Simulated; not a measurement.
# MgNH (triplet): the correlation ladder at distance N1–Mg2 = 4.145 Å, 6-31G

How much of the correlation energy of MgNH (triplet) does each wave-function method recover here?

The runs use an electronic-structure code, Gaussian basis; 6-31G, core rule «outside noble gas», up to 6 orbitals frozen.

To be run: UHF; CCSD(T) on ROHF; CCSD(T) on UHF; BCCD(T) on ROHF; CISD as a restricted active space (open shells left free, so some higher excitations enter); CCSDT(Q) on ROHF; CCSDT(Q) on UHF; CISDTQ; CCSDTQ on ROHF; CCSDTQ on UHF; CASSCF and MRCISD+Q, 4 electrons in 4 orbitals; CASSCF and NEVPT2, 4 electrons in 4 orbitals; CASSCF and MRCISD+Q, 8 electrons in 9 orbitals; CASSCF and NEVPT2, 8 electrons in 9 orbitals; Full CI.

29 further runs of the same task are left out: 14 for a known fault of the program, 12 that didn't finish, 3 set aside as unsound or not needed. Runs told in other sessions of the task aren't counted.

## 1. The system

The geometry derives from a PBE0/def2-TZVP stationary point (not a proven minimum). One bond is set to the value named and the two fragments are kept rigid.

3 atoms, charge 0, spin multiplicity 3.

Atoms are counted from 1 here; the program's logs count them from 0.

Bond lengths: N1–H3 1.011 Å.

Coordinates:

```xyz
3
HMgN
N     0.0000    0.0000    1.0447
Mg    0.0000    0.0000   -3.1003
H     0.0000    0.0000    2.0557
```

In the tables R marks a restricted open-shell determinant and U an unrestricted one; 'valence' is the active space of 8 electrons in 9 orbitals; 'pair' is the active space of 4 electrons in 4 orbitals; energies count from the table's Hartree-Fock row.

## 2. UHF

Input file in.yaml:

```yaml
crystal:
  periodic: [false, false, false]
  atoms:
    - {symbol: N, position_ang: [0.000000, 0.000000, 1.044667]}
    - {symbol: Mg, position_ang: [0.000000, 0.000000, -3.100333]}
    - {symbol: H, position_ang: [0.000000, 0.000000, 2.055667]}
basis:
  gaussian: {orbitals: 6-31G}
magnetization: {spin_polarized: true, initial_magnetization: 2}
hamiltonian: {xc: hf}
output: {orbitals: {seedname: orbitals}}
```

Command:

```bash
> dft run in.yaml --threads 1 --pin off --events-out ev --progress --plain --max-ram 2393MiB
```

Standard output:

```text
Functional definition: HF
  name "HF"
  cite "Fock, Z. Phys. 61, 126 (1930) doi:10.1007/BF01340294"
  parent pbe
  exchange = exact_x
  correlation = 0
296 factors; integrals over basis functions are off by at most 3.9e-4 eV
mean field evaluation 1: about -6926.0217 eV, gradient 6.8e0 eV
mean field evaluation 2: about -6926.0333 eV, gradient 6.8e0 eV
mean field evaluation 4: about -6926.3359 eV, gradient 5.3e-1 eV
mean field evaluation 8: about -6926.3408 eV, gradient 4.4e-3 eV
mean field evaluation 16: about -6926.2302 eV, gradient 7.9e-1 eV
mean field evaluation 32: about -6921.3921 eV, gradient 7.0e0 eV
mean field evaluation 64: about -6926.3390 eV, gradient 7.6e-2 eV
mean field -6926.34080995 eV, -254.5383299234 hartree, gradient 1.7e-5 eV, S^2 2.013194; 0 other end points of the search recorded, 0 dependent functions left out
reference -6926.34080995 eV, -254.5383299234 hartree; 11, 9 occupied and 13, 15 virtual orbitals, 296 factors
Total energy: -6926.34080995 eV, -254.5383299234 hartree
```

It took 0.21 s on 1 thread of Arm Neoverse V2, shared host.

From the report: ⟨S²⟩ of the determinant 2.013 (pure triplet: 2.00).

## 3. CCSD(T) on ROHF

in.yaml, as its differences from that of step 2:

```diff
@@ -8,4 +8,3 @@
   gaussian: {orbitals: 6-31G}
-magnetization: {spin_polarized: true, initial_magnetization: 2}
-hamiltonian: {xc: hf}
-output: {orbitals: {seedname: orbitals}}
+magnetization: {spin_polarized: false, initial_magnetization: 2}
+correlation: {method: ccsd_t, electrons: outside_noble_gas}
```

Same command.

Standard output, cut to the lines that bear on the results:

```text
Functional definition: HF
  name "HF"
  cite "Fock, Z. Phys. 61, 126 (1930) doi:10.1007/BF01340294"
  parent pbe
[...]
296 factors; integrals over basis functions are off by at most 3.9e-4 eV
[...]
mean field -6926.21432124 eV, -254.5336815488 hartree, gradient 1.7e-6 eV, S^2 2.000000; 1 other end points of the search recorded, 0 dependent functions left out
[...]
determinant -6926.21432124 eV, -254.5336815488 hartree, with singles and doubles -6929.07483207 eV, -254.6388033829 hartree
determinant -6921.66209041 eV, -254.3663901516 hartree, with singles and doubles -6924.17256200 eV, -254.4586482806 hartree
6 core orbitals not correlated: weight in the atoms' cores, before any rotation towards them, 1.000 or more for the frozen orbitals, at most 0.000 for the correlated occupied ones
reference -6926.21432124 eV, -254.5336815488 hartree; 5, 3 occupied and 13, 15 virtual orbitals, 296 factors
second order -2.03563704 eV of doubles, -0.06803696 eV of singles
cycle   1  -2.86040919 eV  change    1.0e-4 eV  update   3.9e-4
[...]
cycle   9  -2.86060490 eV  change    1.3e-6 eV  update   2.7e-6
perturbative correction -0.01322000 eV, -0.0004858259 hartree
Total energy: -6929.08814614 eV, -254.6392926659 hartree
```

Run time: 0.6 s. Hardware: 1 thread of Arm Neoverse V2, shared host.

From the report: correlation -2.8738 eV; T1 0.017; largest double amplitude 0.12.

## 4. CCSD(T) on UHF

in.yaml, as its differences from that of step 3:

```diff
@@ -8,3 +8,3 @@
   gaussian: {orbitals: 6-31G}
-magnetization: {spin_polarized: false, initial_magnetization: 2}
+magnetization: {spin_polarized: true, initial_magnetization: 2}
 correlation: {method: ccsd_t, electrons: outside_noble_gas}
```

Launched as before.

Standard output, cut to the lines that bear on the results:

```text
Functional definition: HF
  name "HF"
  cite "Fock, Z. Phys. 61, 126 (1930) doi:10.1007/BF01340294"
  parent pbe
[...]
296 factors; integrals over basis functions are off by at most 3.9e-4 eV
[...]
mean field -6926.34080995 eV, -254.5383299234 hartree, gradient 3.2e-6 eV, S^2 2.013195; 15 other end points of the search recorded, 0 dependent functions left out
determinant -6926.34080995 eV, -254.5383299234 hartree, with singles and doubles -6929.07580756 eV, -254.6388392317 hartree
determinant -6923.49960112 eV, -254.4339174246 hartree, with singles and doubles -6926.00497045 eV, -254.5259880493 hartree
determinant -6923.49136015 eV, -254.4336145745 hartree, with singles and doubles -6926.06712214 eV, -254.5282720817 hartree
determinant -6923.27161434 eV, -254.4255390649 hartree, with singles and doubles -6925.84927470 eV, -254.5202663360 hartree
determinant -6923.26549976 eV, -254.4253143582 hartree, with singles and doubles -6926.46679606 eV, -254.5429598275 hartree
determinant -6923.24571830 eV, -254.4245874030 hartree, with singles and doubles -6926.49514390 eV, -254.5440015912 hartree
determinant -6922.99892978 eV, -254.4155180921 hartree, with singles and doubles -6926.08757504 eV, -254.5290237119 hartree
determinant -6922.96537024 eV, -254.4142848017 hartree, with singles and doubles -6926.08038482 eV, -254.5287594764 hartree
6 core orbitals not correlated: weight in the atoms' cores, before any rotation towards them, 1.000 or more for the frozen orbitals, at most 0.000 for the correlated occupied ones
reference -6926.34080995 eV, -254.5383299234 hartree; 5, 3 occupied and 13, 15 virtual orbitals, 296 factors
second order -2.01015747 eV of doubles, -0.00000000 eV of singles
cycle   1  -2.73478876 eV  change    2.1e-4 eV  update   4.1e-4
[...]
cycle   9  -2.73489735 eV  change    4.2e-6 eV  update   2.7e-6
perturbative correction -0.01332126 eV, -0.0004895473 hartree
Total energy: -6929.08902856 eV, -254.6393250944 hartree
```

It took 0.78 s on 1 thread of Arm Neoverse V2, shared host.

From the report: ⟨S²⟩ of the determinant 2.013 (pure triplet: 2.00); correlation -2.7482 eV; T1 0.009; largest double amplitude 0.12.

## 5. BCCD(T) on ROHF

in.yaml, as its differences from that of step 4:

```diff
@@ -8,3 +8,3 @@
   gaussian: {orbitals: 6-31G}
-magnetization: {spin_polarized: true, initial_magnetization: 2}
-correlation: {method: ccsd_t, electrons: outside_noble_gas}
+magnetization: {spin_polarized: false, initial_magnetization: 2}
+correlation: {method: bccd_t, electrons: outside_noble_gas}
```

Launched as before.

Standard output, cut to the lines that bear on the results:

```text
Functional definition: HF
  name "HF"
  cite "Fock, Z. Phys. 61, 126 (1930) doi:10.1007/BF01340294"
  parent pbe
[...]
296 factors; integrals over basis functions are off by at most 3.9e-4 eV
[...]
mean field -6926.21432124 eV, -254.5336815488 hartree, gradient 1.7e-6 eV, S^2 2.000000; 1 other end points of the search recorded, 0 dependent functions left out
[...]
determinant -6926.21432124 eV, -254.5336815488 hartree, with singles and doubles -6929.07483207 eV, -254.6388033829 hartree
determinant -6921.66209041 eV, -254.3663901516 hartree, with singles and doubles -6924.17256200 eV, -254.4586482806 hartree
6 core orbitals not correlated: weight in the atoms' cores, before any rotation towards them, 1.000 or more for the frozen orbitals, at most 0.000 for the correlated occupied ones
reference -6926.21432124 eV, -254.5336815488 hartree; 5, 3 occupied and 13, 15 virtual orbitals, 296 factors
second order -2.03563704 eV of doubles, -0.06803696 eV of singles
cycle   1  -2.86069085 eV  change   -1.8e-4 eV  update   3.1e-3
[...]
cycle  10  -2.85913260 eV  change    8.7e-7 eV  update   5.2e-6
perturbative correction -0.01443665 eV, -0.0005305373 hartree
Total energy: -6929.08789049 eV, -254.6392832712 hartree
```

Run time: 0.69 s. Hardware: 1 thread of Arm Neoverse V2, shared host.

From the report: correlation -2.8736 eV; largest double amplitude 0.12.

## 6. CISD as a restricted active space (open shells left free, so some higher excitations enter)

in.yaml, as its differences from that of step 5:

```diff
@@ -9,2 +9,2 @@
 magnetization: {spin_polarized: false, initial_magnetization: 2}
-correlation: {method: bccd_t, electrons: outside_noble_gas}
+correlation: {active_space: {ras: {orbitals: [3, 2, 13], electrons: 8, max_holes: 2, max_particles: 2}, fixed_orbitals: true}}
```

Launched as before.

Standard output:

```text
Functional definition: HF
  name "HF"
  cite "Fock, Z. Phys. 61, 126 (1930) doi:10.1007/BF01340294"
  parent pbe
  exchange = exact_x
  correlation = 0
296 factors; integrals over basis functions are off by at most 3.9e-4 eV
mean field evaluation 1: about -6918.8003 eV, gradient 2.8e1 eV
mean field evaluation 2: about -6918.8075 eV, gradient 2.8e1 eV
mean field evaluation 4: about -6920.2038 eV, gradient 1.7e1 eV
mean field evaluation 8: about -6921.2942 eV, gradient 1.1e1 eV
mean field evaluation 16: about -6921.6621 eV, gradient 1.1e-2 eV
mean field evaluation 32: about -6926.2143 eV, gradient 1.5e-6 eV
mean field evaluation 64: about -6922.4894 eV, gradient 2.7e-6 eV
mean field evaluation 96: about -6921.6569 eV, gradient 4.5e-1 eV
mean field -6926.21432124 eV, -254.5336815488 hartree, gradient 4.2e-6 eV, S^2 2.000000; 5 other end points of the search recorded, 0 dependent functions left out
reference -6926.21432124 eV, -254.5336815488 hartree; 11, 9 occupied and 13, 15 virtual orbitals, 296 factors
state -6928.89372902 eV, -254.6321479686 hartree
Total energy: -6928.89372902 eV, -254.6321479686 hartree
```

Run time: 0.72 s. Hardware: 1 thread of Arm Neoverse V2, shared host.

From the report: 3,908 determinants.

## 7. CCSDT(Q) on ROHF

in.yaml, as its differences from that of step 6:

```diff
@@ -9,2 +9,2 @@
 magnetization: {spin_polarized: false, initial_magnetization: 2}
-correlation: {active_space: {ras: {orbitals: [3, 2, 13], electrons: 8, max_holes: 2, max_particles: 2}, fixed_orbitals: true}}
+correlation: {method: ccsdt_q, electrons: outside_noble_gas}
```

Launched as before.

Standard output, cut to the lines that bear on the results:

```text
Functional definition: HF
  name "HF"
  cite "Fock, Z. Phys. 61, 126 (1930) doi:10.1007/BF01340294"
  parent pbe
[...]
483 factors; integrals over basis functions are off by at most 1.3e-7 eV
[...]
mean field -6926.21431452 eV, -254.5336813021 hartree, gradient 1.7e-6 eV, S^2 2.000000; 1 other end points of the search recorded, 0 dependent functions left out
[...]
determinant -6926.21431452 eV, -254.5336813021 hartree, with singles and doubles -6929.07483673 eV, -254.6388035542 hartree
determinant -6921.66210597 eV, -254.3663907233 hartree, with singles and doubles -6924.17258581 eV, -254.4586491557 hartree
6 core orbitals not correlated: weight in the atoms' cores, before any rotation towards them, 1.000 or more for the frozen orbitals, at most 0.000 for the correlated occupied ones
reference -6926.21431452 eV, -254.5336813021 hartree; 5, 3 occupied and 13, 15 virtual orbitals, 483 factors
second order -2.03567235 eV of doubles, -0.06803617 eV of singles
cycle   1  -2.58252255 eV  change   -4.8e-1 eV  update   8.0e-2
[...]
cycle  21  -2.87717631 eV  change   -5.5e-8 eV  update   8.0e-7
perturbative correction -0.00226593 eV, -0.0000832713 hartree
Total energy: -6929.09375676 eV, -254.6394988525 hartree
```

Run time: 2.6 s. Hardware: 1 thread of Arm Neoverse V2, shared host.

From the report: correlation -2.8794 eV; T1 0.017; largest double amplitude 0.12.

## 8. CCSDT(Q) on UHF

in.yaml, as its differences from that of step 7:

```diff
@@ -8,3 +8,3 @@
   gaussian: {orbitals: 6-31G}
-magnetization: {spin_polarized: false, initial_magnetization: 2}
+magnetization: {spin_polarized: true, initial_magnetization: 2}
 correlation: {method: ccsdt_q, electrons: outside_noble_gas}
```

Launched as before.

Standard output, cut to the lines that bear on the results:

```text
Functional definition: HF
  name "HF"
  cite "Fock, Z. Phys. 61, 126 (1930) doi:10.1007/BF01340294"
  parent pbe
[...]
483 factors; integrals over basis functions are off by at most 1.3e-7 eV
[...]
mean field -6926.34080157 eV, -254.5383296154 hartree, gradient 3.2e-6 eV, S^2 2.013196; 15 other end points of the search recorded, 0 dependent functions left out
determinant -6926.34080157 eV, -254.5383296154 hartree, with singles and doubles -6929.07581216 eV, -254.6388394006 hartree
determinant -6923.49961880 eV, -254.4339180745 hartree, with singles and doubles -6926.00498717 eV, -254.5259886636 hartree
determinant -6923.49138140 eV, -254.4336153553 hartree, with singles and doubles -6926.06712087 eV, -254.5282720349 hartree
determinant -6923.27166166 eV, -254.4255408038 hartree, with singles and doubles -6925.84931424 eV, -254.5202677890 hartree
determinant -6923.26550836 eV, -254.4253146743 hartree, with singles and doubles -6926.46681867 eV, -254.5429606581 hartree
determinant -6923.24573875 eV, -254.4245881547 hartree, with singles and doubles -6926.49515638 eV, -254.5440020498 hartree
determinant -6922.99899462 eV, -254.4155204750 hartree, with singles and doubles -6926.08770562 eV, -254.5290285107 hartree
determinant -6922.96539551 eV, -254.4142857304 hartree, with singles and doubles -6926.08042979 eV, -254.5287611287 hartree
6 core orbitals not correlated: weight in the atoms' cores, before any rotation towards them, 1.000 or more for the frozen orbitals, at most 0.000 for the correlated occupied ones
reference -6926.34080157 eV, -254.5383296154 hartree; 5, 3 occupied and 13, 15 virtual orbitals, 483 factors
second order -2.01019154 eV of doubles, -0.00000000 eV of singles
cycle   1  -2.46102017 eV  change   -4.5e-1 eV  update   7.9e-2
[...]
cycle  21  -2.75164803 eV  change   -9.4e-8 eV  update   8.7e-7
perturbative correction -0.00227058 eV, -0.0000834424 hartree
Total energy: -6929.09472018 eV, -254.6395342576 hartree
```

It took 2.6 s on 1 thread of Arm Neoverse V2, shared host.

From the report: ⟨S²⟩ of the determinant 2.013 (pure triplet: 2.00); correlation -2.7539 eV; T1 0.009; largest double amplitude 0.12.

## 9. CISDTQ

in.yaml, as its differences from that of step 8:

```diff
@@ -8,3 +8,3 @@
   gaussian: {orbitals: 6-31G}
-magnetization: {spin_polarized: true, initial_magnetization: 2}
-correlation: {method: ccsdt_q, electrons: outside_noble_gas}
+magnetization: {spin_polarized: false, initial_magnetization: 2}
+correlation: {active_space: {ras: {orbitals: [3, 2, 13], electrons: 8, max_holes: 4, max_particles: 4}, fixed_orbitals: true}}
```

The command is unchanged.

Standard output:

```text
Functional definition: HF
  name "HF"
  cite "Fock, Z. Phys. 61, 126 (1930) doi:10.1007/BF01340294"
  parent pbe
  exchange = exact_x
  correlation = 0
296 factors; integrals over basis functions are off by at most 3.9e-4 eV
mean field evaluation 1: about -6918.8003 eV, gradient 2.8e1 eV
mean field evaluation 2: about -6918.8075 eV, gradient 2.8e1 eV
mean field evaluation 4: about -6920.2038 eV, gradient 1.7e1 eV
mean field evaluation 8: about -6921.2942 eV, gradient 1.1e1 eV
mean field evaluation 16: about -6921.6621 eV, gradient 1.1e-2 eV
mean field evaluation 32: about -6926.2143 eV, gradient 1.5e-6 eV
mean field evaluation 64: about -6922.4894 eV, gradient 2.7e-6 eV
mean field evaluation 96: about -6921.6569 eV, gradient 4.5e-1 eV
mean field -6926.21432124 eV, -254.5336815488 hartree, gradient 4.2e-6 eV, S^2 2.000000; 5 other end points of the search recorded, 0 dependent functions left out
reference -6926.21432124 eV, -254.5336815488 hartree; 11, 9 occupied and 13, 15 virtual orbitals, 296 factors
state -6929.08944886 eV, -254.6393405400 hartree
Total energy: -6929.08944886 eV, -254.6393405400 hartree
```

Run time: 4.6 s. Hardware: 1 thread of Arm Neoverse V2, shared host.

From the report: 276,300 determinants.

## 10. CCSDTQ on ROHF

in.yaml, as its differences from that of step 9:

```diff
@@ -9,2 +9,2 @@
 magnetization: {spin_polarized: false, initial_magnetization: 2}
-correlation: {active_space: {ras: {orbitals: [3, 2, 13], electrons: 8, max_holes: 4, max_particles: 4}, fixed_orbitals: true}}
+correlation: {method: ccsdtq, electrons: outside_noble_gas}
```

The command is unchanged.

Standard output, cut to the lines that bear on the results:

```text
Functional definition: HF
  name "HF"
  cite "Fock, Z. Phys. 61, 126 (1930) doi:10.1007/BF01340294"
  parent pbe
[...]
483 factors; integrals over basis functions are off by at most 1.3e-7 eV
[...]
mean field -6926.21431452 eV, -254.5336813021 hartree, gradient 1.7e-6 eV, S^2 2.000000; 1 other end points of the search recorded, 0 dependent functions left out
[...]
determinant -6926.21431452 eV, -254.5336813021 hartree, with singles and doubles -6929.07483673 eV, -254.6388035542 hartree
determinant -6921.66210597 eV, -254.3663907233 hartree, with singles and doubles -6924.17258581 eV, -254.4586491557 hartree
6 core orbitals not correlated: weight in the atoms' cores, before any rotation towards them, 1.000 or more for the frozen orbitals, at most 0.000 for the correlated occupied ones
reference -6926.21431452 eV, -254.5336813021 hartree; 5, 3 occupied and 13, 15 virtual orbitals, 483 factors
second order -2.03567235 eV of doubles, -0.06803617 eV of singles
cycle   1  -2.58252255 eV  change   -4.8e-1 eV  update   8.0e-2
[...]
cycle  26  -2.87986888 eV  change   -7.0e-9 eV  update   4.8e-7
Total energy: -6929.09418340 eV, -254.6395145313 hartree
```

Wall time 22 s (1 thread of Arm Neoverse V2, shared host).

From the report: correlation -2.8799 eV; T1 0.017; largest double amplitude 0.12.

## 11. CCSDTQ on UHF

in.yaml, as its differences from that of step 10:

```diff
@@ -8,3 +8,3 @@
   gaussian: {orbitals: 6-31G}
-magnetization: {spin_polarized: false, initial_magnetization: 2}
+magnetization: {spin_polarized: true, initial_magnetization: 2}
 correlation: {method: ccsdtq, electrons: outside_noble_gas}
```

Launched as before.

Standard output, cut to the lines that bear on the results:

```text
Functional definition: HF
  name "HF"
  cite "Fock, Z. Phys. 61, 126 (1930) doi:10.1007/BF01340294"
  parent pbe
[...]
483 factors; integrals over basis functions are off by at most 1.3e-7 eV
[...]
mean field -6926.34080157 eV, -254.5383296154 hartree, gradient 3.2e-6 eV, S^2 2.013196; 15 other end points of the search recorded, 0 dependent functions left out
determinant -6926.34080157 eV, -254.5383296154 hartree, with singles and doubles -6929.07581216 eV, -254.6388394006 hartree
determinant -6923.49961880 eV, -254.4339180745 hartree, with singles and doubles -6926.00498717 eV, -254.5259886636 hartree
determinant -6923.49138140 eV, -254.4336153553 hartree, with singles and doubles -6926.06712087 eV, -254.5282720349 hartree
determinant -6923.27166166 eV, -254.4255408038 hartree, with singles and doubles -6925.84931424 eV, -254.5202677890 hartree
determinant -6923.26550836 eV, -254.4253146743 hartree, with singles and doubles -6926.46681867 eV, -254.5429606581 hartree
determinant -6923.24573875 eV, -254.4245881547 hartree, with singles and doubles -6926.49515638 eV, -254.5440020498 hartree
determinant -6922.99899462 eV, -254.4155204750 hartree, with singles and doubles -6926.08770562 eV, -254.5290285107 hartree
determinant -6922.96539551 eV, -254.4142857304 hartree, with singles and doubles -6926.08042979 eV, -254.5287611287 hartree
6 core orbitals not correlated: weight in the atoms' cores, before any rotation towards them, 1.000 or more for the frozen orbitals, at most 0.000 for the correlated occupied ones
reference -6926.34080157 eV, -254.5383296154 hartree; 5, 3 occupied and 13, 15 virtual orbitals, 483 factors
second order -2.01019154 eV of doubles, -0.00000000 eV of singles
cycle   1  -2.46102017 eV  change   -4.5e-1 eV  update   7.9e-2
[...]
cycle  27  -2.75433683 eV  change   -1.4e-9 eV  update   5.0e-7
Total energy: -6929.09513840 eV, -254.6395496269 hartree
```

Wall time 24 s (1 thread of Arm Neoverse V2, shared host).

From the report: ⟨S²⟩ of the determinant 2.013 (pure triplet: 2.00); correlation -2.7543 eV; T1 0.009; largest double amplitude 0.12.

(Part 1 of 2 ends here.)
